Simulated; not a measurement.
**SiH5 (doublet): one geometry, many settings at distance Si1–H5 along a hydrogen transfer = 1.904 Å**

Aim: run SiH5 (doublet) at one geometry under a spread of methods and options, and see what each costs and gives.

Program: an electronic-structure code, Gaussian basis. Level of theory: the settings change from run to run. These are calculated values, not measurements.

10 further runs of the same task are left out: 9 that didn't finish, 1 set aside as unsound or not needed.

## (1) What is computed

The geometry derives from fragments relaxed apart (PBE0/def2-TZVP) and kept rigid, so it is no stationary point. A hydrogen atom is moved between rigid fragments.

6 atoms, charge 0, spin multiplicity 2.

Atoms are counted from 1 here; the program's logs count them from 0.

Bond lengths: Si1–H2 1.485 Å, Si1–H3 1.485 Å, Si1–H4 1.485 Å. Angles: H2–Si1–H3 109.5°, H2–Si1–H4 109.5°, H3–Si1–H4 109.5°.

## (2) CASSCF(7,6)/6-31G

The input, in.yaml:

```yaml
crystal:
  periodic: [false, false, false]
  atoms:
    - {symbol: Si, position_ang: [-0.098477, 0.000000, 0.000000]}
    - {symbol: H, position_ang: [-0.593349, 1.399708, 0.000000]}
    - {symbol: H, position_ang: [-0.593349, -0.699854, 1.212183]}
    - {symbol: H, position_ang: [-0.593349, -0.699854, -1.212183]}
    - {symbol: H, position_ang: [1.805523, 0.000000, 0.000000]}
    - {symbol: H, position_ang: [2.718523, 0.000000, 0.000000]}
basis:
  gaussian: {orbitals: 6-31G}
magnetization: {spin_polarized: false, initial_magnetization: 1}
hamiltonian: {pseudopotentials: {relativity: none}}
correlation: {active_space: {window: {electrons: 7, orbitals: 6}}}
output: {forces: true}
```

The run is started by

```sh
dft run in.yaml --threads 1 --pin off --events-out ev --progress --plain --max-ram 2393MiB
```

Output:

```text
Functional definition: HF
  name "HF"
  cite "Fock, Z. Phys. 61, 126 (1930) doi:10.1007/BF01340294"
  parent pbe
  exchange = exact_x
  correlation = 0
300 factors; integrals over basis functions are off by at most 6.9e-4 eV
mean field evaluation 1: about -7935.8956 eV, gradient 7.5e0 eV
mean field evaluation 2: about -7935.8977 eV, gradient 7.5e0 eV
mean field evaluation 4: about -7936.2966 eV, gradient 3.3e-1 eV
mean field evaluation 8: about -7936.2994 eV, gradient 1.1e-6 eV
mean field -7936.29944049 eV, -291.6536250209 hartree, gradient 9.3e-6 eV, S^2 0.750000; 0 other end points of the search recorded, 0 dependent functions left out
reference -7936.29944049 eV, -291.6536250209 hartree; 10, 9 occupied and 13, 14 virtual orbitals, 300 factors
state -7937.43864708 eV, -291.6954900911 hartree
the calculation of the forces begins
WARN: the results are in doubt because the forces break the atoms' symmetry
Total energy: -7937.43864708 eV, -291.6954900911 hartree
Atom 0 at    -0.098477     0.000000     0.000000 Å, force    -0.760841     0.191718    -0.332073 eV/Å
Atom 1 at    -0.593349     1.399708     0.000000 Å, force     0.001601     0.217955    -0.000664 eV/Å
Atom 2 at    -0.593349    -0.699854     1.212183 Å, force    -0.139939    -0.303743     0.526097 eV/Å
Atom 3 at    -0.593349    -0.699854    -1.212183 Å, force     0.001603    -0.108401    -0.189082 eV/Å
Atom 4 at     1.805523     0.000000     0.000000 Å, force     2.174429     0.004382    -0.007590 eV/Å
Atom 5 at     2.718523     0.000000     0.000000 Å, force    -1.276853    -0.001912     0.003312 eV/Å
Dipole moment:     0.030341    -0.012480     0.021615 e Å
In doubt: the forces break the atoms' symmetry
```

Run time: 0.69 s. Hardware: 1 thread of Arm Neoverse V1, shared host.

From the report: 300 determinants; active occupations 2.00, 1.98, 1.96, 1.00, 0.04, 0.02. Mind the lines of doubt at the end of the log.

## (3) HF/6-31G

Edit in.yaml of step 2 so:

```diff
@@ -12,4 +12,5 @@
 magnetization: {spin_polarized: false, initial_magnetization: 1}
-hamiltonian: {pseudopotentials: {relativity: none}}
-correlation: {active_space: {window: {electrons: 7, orbitals: 6}}}
-output: {forces: true}
+hamiltonian: {xc: hf}
+accuracy: high
+scf: {lower_state_search: off}
+output: {forces: true, orbitals: {seedname: orbitals}}
```

The command is unchanged.

Output:

```text
Functional definition: HF
  name "HF"
  cite "Fock, Z. Phys. 61, 126 (1930) doi:10.1007/BF01340294"
  parent pbe
  exchange = exact_x
  correlation = 0
these checks for a lower state are left out or cut short: stability, starts, cluster_reference, orbital_swaps, neighbouring_geometries, increment
531 factors; integrals over basis functions are off by at most 4.2e-9 eV
mean field evaluation 1: about -7935.8953 eV, gradient 7.5e0 eV
mean field evaluation 2: about -7935.8978 eV, gradient 7.5e0 eV
mean field evaluation 4: about -7936.2967 eV, gradient 3.3e-1 eV
mean field evaluation 8: about -7936.2996 eV, gradient 1.2e-6 eV
mean field -7936.29956134 eV, -291.6536294623 hartree, gradient 1.8e-8 eV, S^2 0.750000; 0 other end points of the search recorded, 0 dependent functions left out
the calculation of the forces begins
reference -7936.29956134 eV, -291.6536294623 hartree; 10, 9 occupied and 13, 14 virtual orbitals, 531 factors
Total energy: -7936.29956134 eV, -291.6536294623 hartree
Atom 0 at    -0.098477     0.000000     0.000000 Å, force    -0.955613    -0.000004     0.000000 eV/Å
Atom 1 at    -0.593349     1.399708     0.000000 Å, force     0.016982     0.212541     0.000000 eV/Å
Atom 2 at    -0.593349    -0.699854     1.212183 Å, force     0.016983    -0.106269     0.184062 eV/Å
Atom 3 at    -0.593349    -0.699854    -1.212183 Å, force     0.016983    -0.106269    -0.184062 eV/Å
Atom 4 at     1.805523     0.000000     0.000000 Å, force     3.226248     0.000000    -0.000000 eV/Å
Atom 5 at     2.718523     0.000000     0.000000 Å, force    -2.321584     0.000000     0.000000 eV/Å
Dipole moment:     0.006100     0.000000     0.000000 e Å
Checks for a lower state left out: stability, starts, cluster_reference, orbital_swaps, neighbouring_geometries, increment
```

It took 0.36 s on 1 thread of Arm Neoverse V1, shared host.

## (4) NEVPT2(5,5)/6-31G

Edit in.yaml of step 3 so:

```diff
@@ -12,5 +12,2 @@
 magnetization: {spin_polarized: false, initial_magnetization: 1}
-hamiltonian: {xc: hf}
-accuracy: high
-scf: {lower_state_search: off}
-output: {forces: true, orbitals: {seedname: orbitals}}
+correlation: {method: sc_nevpt2, electrons: outside_noble_gas, active_space: {window: {electrons: 5, orbitals: 5}}}
```

Same command.

Output:

```text
Functional definition: HF
  name "HF"
  cite "Fock, Z. Phys. 61, 126 (1930) doi:10.1007/BF01340294"
  parent pbe
  exchange = exact_x
  correlation = 0
300 factors; integrals over basis functions are off by at most 6.9e-4 eV
mean field evaluation 1: about -7935.8956 eV, gradient 7.5e0 eV
mean field evaluation 2: about -7935.8977 eV, gradient 7.5e0 eV
mean field evaluation 4: about -7936.2966 eV, gradient 3.3e-1 eV
mean field evaluation 8: about -7936.2994 eV, gradient 1.1e-6 eV
mean field -7936.29944049 eV, -291.6536250209 hartree, gradient 9.3e-6 eV, S^2 0.750000; 0 other end points of the search recorded, 0 dependent functions left out
reference -7936.29944049 eV, -291.6536250209 hartree; 10, 9 occupied and 13, 14 virtual orbitals, 300 factors
state -7937.41455220 eV, -291.6946046207 hartree
state -7937.41455220 eV, -291.6946046207 hartree; corrected -7938.60157115 eV, -291.7382267622 hartree
state -7937.15046898 eV, -291.6848997411 hartree
state -7937.15046898 eV, -291.6848997411 hartree; corrected -7938.50934149 eV, -291.7348373847 hartree
state -7937.41455220 eV, -291.6946046207 hartree; corrected -7938.60157115 eV, -291.7382267622 hartree
Total energy: -7938.60157115 eV, -291.7382267622 hartree
```

Run time: 0.39 s. Hardware: 1 thread of Arm Neoverse V1, shared host.

From the report: 100 determinants; active occupations 1.98, 1.96, 1.00, 0.04, 0.02.

## (5) BCCD on ROHF/6-31++G**

Edit in.yaml of step 4 so:

```diff
@@ -10,4 +10,5 @@
 basis:
-  gaussian: {orbitals: 6-31G}
+  gaussian: {orbitals: "6-31++G**"}
 magnetization: {spin_polarized: false, initial_magnetization: 1}
-correlation: {method: sc_nevpt2, electrons: outside_noble_gas, active_space: {window: {electrons: 5, orbitals: 5}}}
+correlation: {method: bccd, electrons: outside_noble_gas}
+output: {forces: true}
```

The command is unchanged.

Output:

```text
Functional definition: HF
  name "HF"
  cite "Fock, Z. Phys. 61, 126 (1930) doi:10.1007/BF01340294"
  parent pbe
  exchange = exact_x
  correlation = 0
475 factors; integrals over basis functions are off by at most 1.4e-3 eV
mean field evaluation 1: about -7936.9556 eV, gradient 9.4e0 eV
mean field evaluation 2: about -7936.9762 eV, gradient 9.5e0 eV
mean field evaluation 4: about -7937.6992 eV, gradient 4.2e-1 eV
mean field evaluation 8: about -7937.7020 eV, gradient 5.4e-2 eV
mean field evaluation 16: about -7937.6685 eV, gradient 4.2e-1 eV
mean field -7937.70213930 eV, -291.7051732517 hartree, gradient 1.0e-6 eV, S^2 0.750000; 0 other end points of the search recorded, 0 dependent functions left out
5 core orbitals not correlated: weight in the atoms' cores, before any rotation towards them, 1.000 or more for the frozen orbitals, at most 0.000 for the correlated occupied ones
reference -7937.70213930 eV, -291.7051732517 hartree; 5, 4 occupied and 43, 44 virtual orbitals, 475 factors
second order -3.31399780 eV of doubles, -0.07578248 eV of singles
cycle   1  -4.01402704 eV  change   -6.2e-1 eV  update   5.9e-2
cycle   2  -4.24104976 eV  change   -2.3e-1 eV  update   2.3e-2
cycle   3  -4.24723645 eV  change   -6.2e-3 eV  update   6.6e-3
cycle   4  -4.24469361 eV  change    2.5e-3 eV  update   2.4e-3
cycle   5  -4.24378425 eV  change    9.1e-4 eV  update   1.0e-3
cycle   6  -4.24374299 eV  change    4.1e-5 eV  update   3.7e-4
cycle   7  -4.24382473 eV  change   -8.2e-5 eV  update   1.5e-4
cycle   8  -4.24381130 eV  change    1.3e-5 eV  update   5.4e-5
cycle   9  -4.24377670 eV  change    3.5e-5 eV  update   1.8e-5
cycle  10  -4.24377903 eV  change   -2.3e-6 eV  update   6.4e-6
cycle  11  -4.24377874 eV  change    2.9e-7 eV  update   2.4e-6
the calculation of the forces begins
mean field evaluation 32: about -7937.6717 eV, gradient 1.3e-1 eV
Total energy: -7941.94591804 eV, -291.8611292438 hartree
Atom 0 at    -0.098477     0.000000     0.000000 Å, force    -0.789810    -0.000004    -0.000000 eV/Å
Atom 1 at    -0.593349     1.399708     0.000000 Å, force     0.115723    -0.087816    -0.000000 eV/Å
Atom 2 at    -0.593349    -0.699854     1.212183 Å, force     0.115724     0.043910    -0.076055 eV/Å
Atom 3 at    -0.593349    -0.699854    -1.212183 Å, force     0.115724     0.043910     0.076055 eV/Å
Atom 4 at     1.805523     0.000000     0.000000 Å, force     2.095439    -0.000000    -0.000000 eV/Å
Atom 5 at     2.718523     0.000000     0.000000 Å, force    -1.652799     0.000000     0.000000 eV/Å
Dipole moment:    -0.008814     0.000000    -0.000000 e Å
```

Run time: 3.8 s. Hardware: 1 thread of Arm Neoverse V1, shared host.

From the report: correlation -4.2438 eV; largest double amplitude 0.03.

## (6) All runs side by side

Where basis and cores are those of an earlier FCI/6-31G run (-7939.1208 eV), and the state is the same kind, the miss against it is given. † marks a result that the program doubts.

| level | correlated | functions | energy (eV) | from FCI (meV) | time |
| --- | --- | --- | --- | --- | --- |
| CASSCF(7,6)/6-31G † |  | 23 | -7937.4386 |  | 0.69 s |
| HF/6-31G |  | 23 | -7936.2996 | 2821.2 | 0.36 s |
| NEVPT2(5,5)/6-31G | outside noble gas | 23 | -7938.6016 | 519.2 | 0.39 s |
| BCCD on ROHF/6-31++G** | outside noble gas | 53 | -7941.9459 |  | 3.8 s |

## (7) What came out

| quantity | value |
| --- | --- |
| runs | 4 |
| quickest | HF/6-31G, 0.36 s |
| slowest | BCCD on ROHF/6-31++G**, 3.8 s |

In words: Total energies in different bases, with other cores or another treatment of relativity can't be set against each other. BCCD on ROHF/6-31++G** took 11 times as long as HF/6-31G; the jobs differ in more than the method. Hartree-Fock, CASSCF and CASCI lack dynamic correlation by design.
